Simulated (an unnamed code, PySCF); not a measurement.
Spectroscopic constants of F$_{2}$, closed-shell singlet (the spin of the measured ground state).

Constants: fifth-degree fit in 1/R to seven points, most abundant isotopes. In def2 and cc sets the state is the lowest found near the PBE0 minimum, followed along R. The singlet is held restricted. HF and MP2 rows in def2 and cc sets belong to the determinant that coupled cluster picked by its CCSD energy.

Correlated levels freeze the cores. CBS: X⁻³ extrapolation of the correlation energy, Hartree–Fock from the larger set. Rows in 3-21G carry no dispersion term and start afresh at each structure.

Run with the unnamed code (Gaussian orbitals); PySCF for 3-21G rows.

D_e counts from each atom's lowest state at the same level, without counterpoise or zero-point energy.

| level | r_e (Å) | ω_e (cm⁻¹) | ω_e x_e (cm⁻¹) | D_e (eV) |
|---|---|---|---|---|
| HF/3-21G | 1.402 | 1296 | 5.6 | - |
| HF/aug-cc-pVQZ | 1.327 | … | 6.5 | - |
| B3LYP/def2-TZVPP | 1.396 | 1049 | 6.7 | 1.61 |
| PBE0/def2-TZVPP | 1.376 | 1100 | 6.9 | 1.53 |
| MP2/CBS(def2-TZVPP, def2-QZVPP) | 1.396 | 1005 | 8.4 | - |
| SCS-MP2/aug-cc-pVQZ | 1.408 | 961 | 9.2 | - |
| SCS-MP2/def2-QZVPP | 1.407 | 961 | 9.3 | - |
| CCSD(T)/CBS(aug-cc-pVQZ, aug-cc-pV5Z) | … | … | 12 | 1.67 |

What belongs in the gaps?


- CCSD(T)/CBS(aug-cc-pVQZ, aug-cc-pV5Z), r_e (Å): 1.410
- CCSD(T)/CBS(aug-cc-pVQZ, aug-cc-pV5Z), ω_e (cm⁻¹): 931
- HF/aug-cc-pVQZ, ω_e (cm⁻¹): 1266

Measured for the ground state: r_e 1.4119 Å [Huber and Herzberg (1979), NIST Chemistry WebBook]. ω_e 916.93 cm-1, ω_e x_e 11.322 cm-1, B_e 0.88929 cm-1, α_e 0.012595 cm-1 [Irikura, J. Phys. Chem. Ref. Data 36, 389 (2007)]. D_0 1.602 eV [from 0 K enthalpies of formation in NIST CCCBDB].

Doubts at one or more of the structures used: a restricted determinant that unrestricted orbitals would lower (HF/aug-cc-pVQZ, MP2/CBS(def2-TZVPP, def2-QZVPP), SCS-MP2/aug-cc-pVQZ, SCS-MP2/def2-QZVPP, CCSD(T)/CBS(aug-cc-pVQZ, aug-cc-pV5Z)).

The unnamed code is a first-principles code.
